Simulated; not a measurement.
Q: Pb (fcc (Cu type), Fm-3m) is relaxed with DFT-PBEsol with PAW potentials. What lattice parameters of the conventional cell result?

A: a = 4.935 Å.

Measured, for comparison: a (Å) 4.902 [static lattice; 0 K; as given in Gábor I. Csonka, John P. Perdew, Adrienn Ruzsinszky et al., Physical Review B (2009), arXiv:0903.4037] against 4.935. The calculation is for a static lattice.

The PBEsol relaxation kept the symmetry of its start. Scalar-relativistic: spin–orbit coupling is off unless named, which matters more the heavier the elements.

Potentials: the later of the program's two PAW sets.
